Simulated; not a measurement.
Zinc-blende ZnTe was calculated with r²SCAN+rVV10 (PAW).

Numerical settings: plane-wave cutoff 560 eV, 10×10×10 k mesh, Fermi–Dirac smearing 0.01 eV, scalar-relativistic PAW data made under PBE.

The direct gap at Γ against volume; x = 100 ln(V/28.104 Å³). One gap is withheld.

```csv
V (Å³/atom),x,gap (eV)
26.418,-6.19,2.163
26.980,-4.08,2.051
27.542,-2.02,1.943
28.104,0.00,1.840
28.666,1.98,1.740
29.228,3.92,1.644
29.790,5.83,?
```

Q: Fit a straight line to the rows shown, give the volume deformation potential and predict the withheld gap.

A: Means of the 6 rows: x̄ = -1.065, ȳ = 1.8968 eV. Σ(x − x̄)(y − ȳ) = -3.6715 and Σ(x − x̄)² = 71.524, so the slope is -0.0513 eV per unit of x, and dE_g/d ln V = -5.1 eV. At x = 5.83: 1.8968 + (-0.0513) × (5.83 − (-1.065)) = 1.543 eV. The run gives 1.551 eV, 0.008 eV above the line, as the curve bends the same way over all rows.

Measured, for comparison: band gap 2.43 eV (zero-point renormalisation of 40 meV (experimental, the table's column) added back here, direct; inputs from Miglio et al. (2020), arXiv:2011.12765).

Spin–orbit coupling is not included; with these elements it can move the gap by several tenths of an eV or more.

The program is a code for electronic structure.
